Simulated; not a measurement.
# BSiCl+ (doublet): one geometry, many settings

Aim: run BSiCl+ (doublet) at one geometry under a spread of methods and options, and see what each costs and gives.

Computed with an electronic-structure code, Gaussian basis. Level: the settings change from run to run.

25 further runs of the same task are left out: 10 that didn't finish, 15 set aside as unsound or not needed. Runs told in other sessions of the task aren't counted.

### Step 1. The system

The geometry is a PBE0/def2-TZVP stationary point (not a proven minimum) of the parent state, kept for this charge and spin.

3 atoms, charge 1, spin multiplicity 2.

Atoms are counted from 1 here; the program's logs count them from 0.

Bond lengths: B1–Si2 1.881 Å, B1–Cl3 1.690 Å. Angles: Si2–B1–Cl3 180.0°.

Coordinates:

| atom | x (Å) | y (Å) | z (Å) |
| --- | --- | --- | --- |
| B1 | 0.0000 | 0.0000 | 0.0637 |
| Si2 | 0.0000 | 0.0000 | -1.8172 |
| Cl3 | 0.0000 | 0.0000 | 1.7535 |

### Step 2. HF (ROHF)/cc-pVDZ

in.yaml

```yaml
crystal:
  periodic: [false, false, false]
  atoms:
    - {symbol: B, position_ang: [0.000000, 0.000000, 0.063696]}
    - {symbol: Si, position_ang: [0.000000, 0.000000, -1.817242]}
    - {symbol: Cl, position_ang: [0.000000, 0.000000, 1.753546]}
basis:
  gaussian: {orbitals: cc-pVDZ}
total_charge: 1
magnetization: {spin_polarized: false, initial_magnetization: 1}
hamiltonian: {xc: hf}
output: {orbitals: {seedname: orbitals}}
```

Run with:

```sh
dft run in.yaml --threads 1 --pin off --events-out ev --progress --plain --max-ram 2393MiB
```

What it wrote:

```text
Functional definition: HF
  name "HF"
  cite "Fock, Z. Phys. 61, 126 (1930) doi:10.1007/BF01340294"
  parent pbe
  exchange = exact_x
  correlation = 0
512 factors; integrals over basis functions are off by at most 1.1e-3 eV
mean field evaluation 1: about -21026.0342 eV, gradient 2.2e1 eV
mean field evaluation 2: about -21026.0959 eV, gradient 2.2e1 eV
mean field evaluation 4: about -21028.3297 eV, gradient 2.7e0 eV
mean field evaluation 8: about -21028.3790 eV, gradient 2.3e-1 eV
mean field evaluation 16: about -21028.1437 eV, gradient 4.2e0 eV
mean field evaluation 32: about -21005.3994 eV, gradient 2.9e1 eV
mean field -21028.37947185 eV, -772.7786920428 hartree, gradient 3.4e-5 eV, S^2 0.750000; 0 other end points of the search recorded, 0 dependent functions left out
reference -21028.37947185 eV, -772.7786920428 hartree; 18, 17 occupied and 32, 33 virtual orbitals, 512 factors
Total energy: -21028.37947185 eV, -772.7786920428 hartree
```

It took 0.54 s on 1 thread of Arm Neoverse V1, shared host.

### Step 3. HF (UHF)/cc-pVDZ

in.yaml, as its differences from that of step 2:

```diff
@@ -9,4 +9,4 @@
 total_charge: 1
-magnetization: {spin_polarized: false, initial_magnetization: 1}
+magnetization: {spin_polarized: true, initial_magnetization: 1}
 hamiltonian: {xc: hf}
-output: {orbitals: {seedname: orbitals}}
+output: {forces: true, orbitals: {seedname: orbitals}}
```

The command is unchanged.

What it wrote:

```text
Functional definition: HF
  name "HF"
  cite "Fock, Z. Phys. 61, 126 (1930) doi:10.1007/BF01340294"
  parent pbe
  exchange = exact_x
  correlation = 0
512 factors; integrals over basis functions are off by at most 1.1e-3 eV
mean field evaluation 1: about -21026.0547 eV, gradient 1.6e1 eV
mean field evaluation 2: about -21026.1171 eV, gradient 1.6e1 eV
mean field evaluation 4: about -21028.3953 eV, gradient 1.9e0 eV
mean field evaluation 8: about -21028.4495 eV, gradient 2.3e-1 eV
mean field evaluation 16: about -21028.4847 eV, gradient 3.7e-1 eV
mean field evaluation 32: about -21028.4500 eV, gradient 3.3e-1 eV
mean field evaluation 64: about -21028.3478 eV, gradient 1.2e0 eV
mean field evaluation 96: about -21028.4447 eV, gradient 5.9e-1 eV
mean field evaluation 128: about -21028.4511 eV, gradient 3.2e-5 eV
mean field -21028.49650922 eV, -772.7829930869 hartree, gradient 3.6e-5 eV, S^2 1.051685; 3 other end points of the search recorded, 0 dependent functions left out
the calculation of the forces begins
reference -21028.49650922 eV, -772.7829930869 hartree; 18, 17 occupied and 32, 33 virtual orbitals, 512 factors
WARN: the results are in doubt because the forces break the atoms' symmetry
Total energy: -21028.49650922 eV, -772.7829930869 hartree
Atom 0 at     0.000000     0.000000     0.063696 Å, force    -0.023258    -0.000000     4.110868 eV/Å
Atom 1 at     0.000000     0.000000    -1.817242 Å, force     0.011006     0.000000    -2.487113 eV/Å
Atom 2 at     0.000000     0.000000     1.753546 Å, force     0.012252     0.000000    -1.623755 eV/Å
Dipole moment:     0.004589    -0.000000    -0.686753 e Å
In doubt: the forces break the atoms' symmetry
```

Wall time 2 s (1 thread of Arm Neoverse V1, shared host).

From the report: ⟨S²⟩ of the determinant 1.052 (pure doublet: 0.75). Mind the lines of doubt at the end of the log.

### Step 4. CCSD(T)/cc-pVDZ

in.yaml, as its differences from that of step 3:

```diff
@@ -10,3 +10,4 @@
 magnetization: {spin_polarized: true, initial_magnetization: 1}
-hamiltonian: {xc: hf}
-output: {forces: true, orbitals: {seedname: orbitals}}
+hamiltonian: {xc: {name: PBE0}}
+correlation: {method: ccsd_t, electrons: all}
+scf: {lower_state_search: off}
```

Same command.

What it wrote:

```text
Functional definition: PBE0
  name "PBE0"
  cite "Adamo & Barone, J. Chem. Phys. 110, 6158 (1999) doi:10.1063/1.478522"
  cite "Perdew, Burke & Ernzerhof, Phys. Rev. Lett. 77, 3865 (1996) doi:10.1103/PhysRevLett.77.3865"
  parent pbe
  parameter a = 0.25
  parameter kappa = 0.804
  parameter beta = 0.06672455060314922
  exchange = (1 - a)*pbe_x(kappa = kappa, mu = beta*pi^2/3) + a*exact_x
  correlation = pbe_c(beta = beta)
these checks for a lower state are left out or cut short: stability, starts, cluster_reference, orbital_swaps, neighbouring_geometries, increment
512 factors; integrals over basis functions are off by at most 1.1e-3 eV
mean field evaluation 1: about -21054.5961 eV, gradient 1.9e1 eV
mean field evaluation 2: about -21054.7084 eV, gradient 1.9e1 eV
mean field evaluation 4: about -21057.4416 eV, gradient 5.3e0 eV
mean field evaluation 8: about -21057.6403 eV, gradient 3.8e-1 eV
mean field evaluation 16: about -21057.6420 eV, gradient 1.0e-4 eV
mean field -21057.64197840 eV, -773.8540693239 hartree, gradient 1.3e-6 eV, S^2 0.754609; 0 other end points of the search recorded, 0 dependent functions left out
reference -21028.06947615 eV, -772.7672999111 hartree; 18, 17 occupied and 32, 33 virtual orbitals, 512 factors
second order -7.57014772 eV of doubles, -0.30242028 eV of singles
cycle   1  -8.11182735 eV  change   -2.5e-1 eV  update   1.1e-1
cycle   2  -8.37876350 eV  change   -2.7e-1 eV  update   4.2e-2
cycle   3  -8.48854438 eV  change   -1.1e-1 eV  update   1.8e-2
cycle   4  -8.49138731 eV  change   -2.8e-3 eV  update   5.6e-3
cycle   5  -8.49122521 eV  change    1.6e-4 eV  update   2.5e-3
cycle   6  -8.49153982 eV  change   -3.1e-4 eV  update   9.8e-4
cycle   7  -8.49137250 eV  change    1.7e-4 eV  update   3.8e-4
cycle   8  -8.49143181 eV  change   -5.9e-5 eV  update   1.6e-4
cycle   9  -8.49148402 eV  change   -5.2e-5 eV  update   5.6e-5
cycle  10  -8.49146700 eV  change    1.7e-5 eV  update   2.4e-5
perturbative correction -0.34016395 eV, -0.0125007945 hartree
Total energy: -21036.90110710 eV, -773.0918563622 hartree
Checks for a lower state left out: stability, starts, cluster_reference, orbital_swaps, neighbouring_geometries, increment
```

It took 5.5 s on 1 thread of Arm Neoverse V1, shared host.

From the report: ⟨S²⟩ of the determinant 0.755 (pure doublet: 0.75); correlation -8.8316 eV; T1 0.008; largest double amplitude 0.08. The orbitals are Kohn-Sham ones, so correlation energy and T1 don't compare with those on Hartree-Fock orbitals.

### Step 5. MRCISD+Q(11,7)/6-31G

in.yaml

```yaml
crystal:
  periodic: [false, false, false]
  atoms:
    - {symbol: B, position_ang: [0.000000, 0.000000, 0.063696]}
    - {symbol: Si, position_ang: [0.000000, 0.000000, -1.817242]}
    - {symbol: Cl, position_ang: [0.000000, 0.000000, 1.753546]}
basis:
  gaussian: {orbitals: 6-31G}
total_charge: 1
magnetization: {spin_polarized: false, initial_magnetization: 1}
hamiltonian: {pseudopotentials: {relativity: none}}
correlation: {method: fic_mrcisd_q, electrons: outside_noble_gas, active_space: {window: {electrons: 11, orbitals: 7}}}
```

The command is unchanged.

What it wrote:

```text
Functional definition: HF
  name "HF"
  cite "Fock, Z. Phys. 61, 126 (1930) doi:10.1007/BF01340294"
  parent pbe
  exchange = exact_x
  correlation = 0
406 factors; integrals over basis functions are off by at most 1.5e-4 eV
mean field evaluation 1: about -21023.3414 eV, gradient 2.1e1 eV
mean field evaluation 2: about -21023.3492 eV, gradient 2.1e1 eV
mean field evaluation 4: about -21025.4407 eV, gradient 2.5e0 eV
mean field evaluation 8: about -21025.4831 eV, gradient 9.3e-4 eV
mean field evaluation 16: about -21025.4831 eV, gradient 2.8e-4 eV
mean field -21025.48308117 eV, -772.6722516486 hartree, gradient 2.6e-6 eV, S^2 0.750000; 1 other end points of the search recorded, 0 dependent functions left out
reference -21025.48308117 eV, -772.6722516486 hartree; 18, 17 occupied and 17, 18 virtual orbitals, 406 factors
state -21025.90191560 eV, -772.6876435299 hartree
contracted CI cycle   1: correlation 0.00000000 eV, 0.0000000000 hartree, residual 1.26e1 eV
contracted CI cycle   2: correlation -3.05609474 eV, -0.1123094103 hartree, residual 2.69e0 eV
contracted CI cycle   3: correlation -3.25999899 eV, -0.1198027531 hartree, residual 9.66e-1 eV
contracted CI cycle   4: correlation -3.28427358 eV, -0.1206948278 hartree, residual 2.85e-1 eV
contracted CI cycle   5: correlation -3.28652031 eV, -0.1207773936 hartree, residual 8.04e-2 eV
contracted CI cycle   6: correlation -3.28670951 eV, -0.1207843466 hartree, residual 2.57e-2 eV
contracted CI cycle   7: correlation -3.28672600 eV, -0.1207849527 hartree, residual 9.06e-3 eV
contracted CI cycle   8: correlation -3.28672772 eV, -0.1207850160 hartree, residual 3.83e-3 eV
contracted CI cycle   9: correlation -3.28672802 eV, -0.1207850271 hartree, residual 1.29e-3 eV
state -21025.90191560 eV, -772.6876435299 hartree; corrected -21029.47962674 eV, -772.8191219895 hartree
state -21025.89690583 eV, -772.6874594246 hartree
contracted CI cycle   1: correlation 0.00000000 eV, 0.0000000000 hartree, residual 1.19e1 eV
contracted CI cycle   2: correlation -2.98749789 eV, -0.1097885225 hartree, residual 3.15e0 eV
contracted CI cycle   3: correlation -3.25229144 eV, -0.1195195058 hartree, residual 1.09e0 eV
contracted CI cycle   4: correlation -3.28481000 eV, -0.1207145410 hartree, residual 4.09e-1 eV
contracted CI cycle   5: correlation -3.28992967 eV, -0.1209026853 hartree, residual 1.87e-1 eV
contracted CI cycle   6: correlation -3.29111907 eV, -0.1209463950 hartree, residual 9.21e-2 eV
contracted CI cycle   7: correlation -3.29141728 eV, -0.1209573539 hartree, residual 4.88e-2 eV
contracted CI cycle   8: correlation -3.29148523 eV, -0.1209598510 hartree, residual 2.23e-2 eV
contracted CI cycle   9: correlation -3.29149886 eV, -0.1209603520 hartree, residual 8.78e-3 eV
contracted CI cycle  10: correlation -3.29150087 eV, -0.1209604259 hartree, residual 3.05e-3 eV
contracted CI cycle  11: correlation -3.29150109 eV, -0.1209604341 hartree, residual 1.05e-3 eV
state -21025.89690583 eV, -772.6874594246 hartree; corrected -21029.53326603 eV, -772.8210931969 hartree
state -21025.89690583 eV, -772.6874594246 hartree; corrected -21029.53326603 eV, -772.8210931969 hartree
WARN: the results are in doubt because another end's mean lies 0.005 eV lower, and its corrected mean 0.054 eV higher
Total energy: -21029.53326603 eV, -772.8210931969 hartree
In doubt: another end's mean lies 0.005 eV lower, and its corrected mean 0.054 eV higher
```

Run time: 4 s. Hardware: 1 thread of Arm Neoverse V1, shared host.

From the report: 75 determinants; active occupations 2.00, 2.00, 2.00, 2.00, 1.98, 1.00, 0.02. The program marks this result as in doubt; its last lines say why.

### Step 6. CCSDT(Q) on UHF/6-31G

in.yaml

```yaml
crystal:
  periodic: [false, false, false]
  atoms:
    - {symbol: B, position_ang: [0.000000, 0.000000, 0.063696]}
    - {symbol: Si, position_ang: [0.000000, 0.000000, -1.817242]}
    - {symbol: Cl, position_ang: [0.000000, 0.000000, 1.753546]}
basis:
  gaussian: {orbitals: 6-31G}
total_charge: 1
magnetization: {spin_polarized: true, initial_magnetization: 1}
correlation: {method: ccsdt_q, electrons: outside_noble_gas}
accuracy: high
```

Same command.

What it wrote:

```text
Functional definition: HF
  name "HF"
  cite "Fock, Z. Phys. 61, 126 (1930) doi:10.1007/BF01340294"
  parent pbe
  exchange = exact_x
  correlation = 0
719 factors; integrals over basis functions are off by at most 3.4e-9 eV
mean field evaluation 1: about -21023.3658 eV, gradient 1.5e1 eV
mean field evaluation 2: about -21023.3757 eV, gradient 1.5e1 eV
mean field evaluation 4: about -21025.4629 eV, gradient 1.6e0 eV
mean field evaluation 8: about -21025.5012 eV, gradient 1.2e-3 eV
mean field evaluation 16: about -21025.5347 eV, gradient 2.3e-1 eV
mean field evaluation 32: about -21025.4915 eV, gradient 8.2e-2 eV
mean field evaluation 64: about -21025.5017 eV, gradient 1.5e-2 eV
mean field evaluation 96: about -21025.5017 eV, gradient 5.9e-9 eV
mean field evaluation 128: about -21025.5017 eV, gradient 1.1e-3 eV
mean field evaluation 160: about -21024.3177 eV, gradient 1.5e0 eV
mean field evaluation 192: about -21024.1120 eV, gradient 5.8e-4 eV
mean field evaluation 224: about -21023.4823 eV, gradient 6.0e-3 eV
mean field evaluation 256: about -21024.0304 eV, gradient 1.9e0 eV
mean field evaluation 288: about -21023.4823 eV, gradient 3.5e-4 eV
mean field evaluation 320: about -21025.4984 eV, gradient 4.3e-1 eV
mean field evaluation 352: about -21024.1096 eV, gradient 7.3e-2 eV
mean field evaluation 384: about -21023.4705 eV, gradient 4.1e-1 eV
mean field evaluation 416: about -21021.1832 eV, gradient 5.9e-3 eV
mean field evaluation 448: about -21020.1608 eV, gradient 3.1e0 eV
mean field evaluation 480: about -21024.0716 eV, gradient 4.4e-1 eV
mean field evaluation 512: about -21023.7543 eV, gradient 1.2e-2 eV
mean field evaluation 544: about -21023.1679 eV, gradient 3.4e-1 eV
mean field evaluation 576: about -21024.0963 eV, gradient 7.0e-2 eV
mean field -21025.54194242 eV, -772.6744147598 hartree, gradient 3.2e-8 eV, S^2 1.029456; 11 other end points of the search recorded, 0 dependent functions left out
determinant -21025.54194242 eV, -772.6744147598 hartree, with singles and doubles -21029.34970464 eV, -772.8143474404 hartree
determinant -21024.11197004 eV, -772.6218642440 hartree, with singles and doubles -21028.08915250 eV, -772.7680230035 hartree
determinant -21023.75429588 eV, -772.6087199612 hartree, with singles and doubles -21028.07523287 eV, -772.7675114667 hartree
determinant -21023.48227811 eV, -772.5987234924 hartree, with singles and doubles -21027.33615479 eV, -772.7403508482 hartree
determinant -21025.50168815 eV, -772.6729354425 hartree, with singles and doubles -21029.40583980 eV, -772.8164103695 hartree
11 core orbitals not correlated: weight in the atoms' cores, before any rotation towards them, 1.000 or more for the frozen orbitals, at most 0.000 for the correlated occupied ones
reference -21025.54194242 eV, -772.6744147598 hartree; 7, 6 occupied and 17, 18 virtual orbitals, 719 factors
second order -3.08469895 eV of doubles, -0.00000000 eV of singles
cycle   1  -3.40063799 eV  change   -3.2e-1 eV  update   1.2e-1
cycle   2  -3.70114904 eV  change   -3.0e-1 eV  update   6.4e-2
cycle   3  -3.94725370 eV  change   -2.5e-1 eV  update   4.1e-2
cycle   4  -3.98471609 eV  change   -3.7e-2 eV  update   2.3e-2
cycle   5  -3.99916477 eV  change   -1.4e-2 eV  update   1.8e-2
cycle   6  -4.01743939 eV  change   -1.8e-2 eV  update   1.3e-2
cycle   7  -4.03911704 eV  change   -2.2e-2 eV  update   9.8e-3
cycle   8  -4.04425446 eV  change   -5.1e-3 eV  update   7.0e-3
cycle   9  -4.04850289 eV  change   -4.2e-3 eV  update   5.4e-3
cycle  10  -4.05198639 eV  change   -3.5e-3 eV  update   4.5e-3
cycle  11  -4.05508866 eV  change   -3.1e-3 eV  update   3.8e-3
cycle  12  -4.05616051 eV  change   -1.1e-3 eV  update   3.1e-3
cycle  13  -4.05823343 eV  change   -2.1e-3 eV  update   2.4e-3
cycle  14  -4.06037067 eV  change   -2.1e-3 eV  update   1.7e-3
cycle  15  -4.06078082 eV  change   -4.1e-4 eV  update   1.1e-3
cycle  16  -4.06146827 eV  change   -6.9e-4 eV  update   6.5e-4
cycle  17  -4.06141338 eV  change    5.5e-5 eV  update   3.9e-4
cycle  18  -4.06137828 eV  change    3.5e-5 eV  update   2.8e-4
cycle  19  -4.06151066 eV  change   -1.3e-4 eV  update   1.8e-4
cycle  20  -4.06162325 eV  change   -1.1e-4 eV  update   1.2e-4
cycle  21  -4.06184786 eV  change   -2.2e-4 eV  update   8.3e-5
cycle  22  -4.06194425 eV  change   -9.6e-5 eV  update   5.0e-5
cycle  23  -4.06199966 eV  change   -5.5e-5 eV  update   3.5e-5
cycle  24  -4.06199400 eV  change    5.7e-6 eV  update   2.4e-5
cycle  25  -4.06199703 eV  change   -3.0e-6 eV  update   2.0e-5
cycle  26  -4.06199575 eV  change    1.3e-6 eV  update   1.8e-5
cycle  27  -4.06200080 eV  change   -5.0e-6 eV  update   1.6e-5
cycle  28  -4.06201069 eV  change   -9.9e-6 eV  update   1.4e-5
cycle  29  -4.06201570 eV  change   -5.0e-6 eV  update   1.1e-5
cycle  30  -4.06202010 eV  change   -4.4e-6 eV  update   8.2e-6
cycle  31  -4.06202164 eV  change   -1.5e-6 eV  update   5.2e-6
cycle  32  -4.06202608 eV  change   -4.4e-6 eV  update   3.4e-6
cycle  33  -4.06203149 eV  change   -5.4e-6 eV  update   2.4e-6
cycle  34  -4.06203564 eV  change   -4.1e-6 eV  update   1.4e-6
cycle  35  -4.06203627 eV  change   -6.4e-7 eV  update   7.5e-7
cycle  36  -4.06203658 eV  change   -3.1e-7 eV  update   4.2e-7
cycle  37  -4.06203667 eV  change   -8.5e-8 eV  update   2.8e-7
cycle  38  -4.06203664 eV  change    2.2e-8 eV  update   1.6e-7
cycle  39  -4.06203669 eV  change   -4.4e-8 eV  update   1.2e-7
cycle  40  -4.06203672 eV  change   -2.7e-8 eV  update   8.5e-8
cycle  41  -4.06203675 eV  change   -3.4e-8 eV  update   7.1e-8
cycle  42  -4.06203675 eV  change   -5.1e-9 eV  update   6.3e-8
cycle  43  -4.06203678 eV  change   -2.8e-8 eV  update   5.5e-8
cycle  44  -4.06203680 eV  change   -2.0e-8 eV  update   4.8e-8
cycle  45  -4.06203682 eV  change   -2.0e-8 eV  update   3.7e-8
cycle  46  -4.06203684 eV  change   -1.8e-8 eV  update   2.5e-8
cycle  47  -4.06203685 eV  change   -9.9e-9 eV  update   1.5e-8
cycle  48  -4.06203687 eV  change   -1.6e-8 eV  update   9.0e-9
cycle  49  -4.06203687 eV  change   -5.2e-9 eV  update   5.2e-9
cycle  50  -4.06203687 eV  change   -3.1e-9 eV  update   3.3e-9
cycle  51  -4.06203688 eV  change   -1.6e-9 eV  update   1.8e-9
cycle  52  -4.06203688 eV  change  -2.2e-10 eV  update   1.1e-9
cycle  53  -4.06203688 eV  change  -8.1e-10 eV  update  7.6e-10
cycle  54  -4.06203688 eV  change  -6.8e-10 eV  update  4.9e-10
perturbative correction -0.00020356 eV, -0.0000074807 hartree
Total energy: -21029.60418286 eV, -772.8236993423 hartree
```

Run time: 18 s. Hardware: 1 thread of Arm Neoverse V1, shared host.

From the report: ⟨S²⟩ of the determinant 1.029 (pure doublet: 0.75); correlation -4.0622 eV; T1 0.070; largest double amplitude 0.12.

### Step 7. BCCD on ROHF/cc-pVDZ

in.yaml

```yaml
crystal:
  periodic: [false, false, false]
  atoms:
    - {symbol: B, position_ang: [0.000000, 0.000000, 0.063696]}
    - {symbol: Si, position_ang: [0.000000, 0.000000, -1.817242]}
    - {symbol: Cl, position_ang: [0.000000, 0.000000, 1.753546]}
basis:
  gaussian: {orbitals: cc-pVDZ}
total_charge: 1
magnetization: {spin_polarized: false, initial_magnetization: 1}
correlation: {method: bccd, electrons: valence}
```

The command is unchanged.

What it wrote:

```text
Functional definition: HF
  name "HF"
  cite "Fock, Z. Phys. 61, 126 (1930) doi:10.1007/BF01340294"
  parent pbe
  exchange = exact_x
  correlation = 0
512 factors; integrals over basis functions are off by at most 1.1e-3 eV
mean field evaluation 1: about -21026.0342 eV, gradient 2.2e1 eV
mean field evaluation 2: about -21026.0959 eV, gradient 2.2e1 eV
mean field evaluation 4: about -21028.3297 eV, gradient 2.7e0 eV
mean field evaluation 8: about -21028.3790 eV, gradient 2.3e-1 eV
mean field evaluation 16: about -21026.0338 eV, gradient 2.2e1 eV
mean field evaluation 32: about -21028.3795 eV, gradient 1.2e-6 eV
mean field evaluation 64: about -21025.8405 eV, gradient 9.8e-1 eV
mean field evaluation 96: about -21018.0920 eV, gradient 2.7e1 eV
mean field evaluation 128: about -21017.6722 eV, gradient 8.2e-2 eV
mean field evaluation 160: about -21013.3678 eV, gradient 2.6e1 eV
mean field evaluation 192: about -21022.2755 eV, gradient 2.4e-2 eV
mean field evaluation 224: about -21025.8611 eV, gradient 8.4e-4 eV
mean field evaluation 256: about -21025.7737 eV, gradient 5.1e-1 eV
mean field -21028.37947185 eV, -772.7786920428 hartree, gradient 1.1e-6 eV, S^2 0.750000; 2 other end points of the search recorded, 0 dependent functions left out
mean field evaluation 288: about -21028.4953 eV, gradient 1.1e-1 eV
mean field evaluation 320: about -21026.9941 eV, gradient 8.6e-3 eV
determinant -21028.37947185 eV, -772.7786920428 hartree, with singles and doubles -21036.23524947 eV, -773.0673865456 hartree
determinant -21025.86113689 eV, -772.6861449400 hartree, with singles and doubles -21033.86186104 eV, -772.9801661297 hartree
11 core orbitals not correlated: weight in the atoms' cores, before any rotation towards them, 1.000 or more for the frozen orbitals, at most 0.000 for the correlated occupied ones
reference -21028.37947185 eV, -772.7786920428 hartree; 7, 6 occupied and 32, 33 virtual orbitals, 512 factors
second order -6.79741445 eV of doubles, -0.04095886 eV of singles
cycle   1  -7.83403063 eV  change    2.2e-2 eV  update   1.5e-2
cycle   2  -7.83269181 eV  change    1.3e-3 eV  update   3.6e-3
cycle   3  -7.83349660 eV  change   -8.0e-4 eV  update   1.5e-3
cycle   4  -7.83223454 eV  change    1.3e-3 eV  update   4.3e-4
cycle   5  -7.83231673 eV  change   -8.2e-5 eV  update   2.2e-4
cycle   6  -7.83243757 eV  change   -1.2e-4 eV  update   9.6e-5
cycle   7  -7.83245765 eV  change   -2.0e-5 eV  update   4.4e-5
cycle   8  -7.83246172 eV  change   -4.1e-6 eV  update   1.8e-5
cycle   9  -7.83246106 eV  change    6.6e-7 eV  update   7.1e-6
Total energy: -21036.21193290 eV, -773.0665296777 hartree
```

Wall time 3.9 s (1 thread of Arm Neoverse V1, shared host).

From the report: correlation -7.8325 eV; largest double amplitude 0.08.

[end of part 1 of 2]
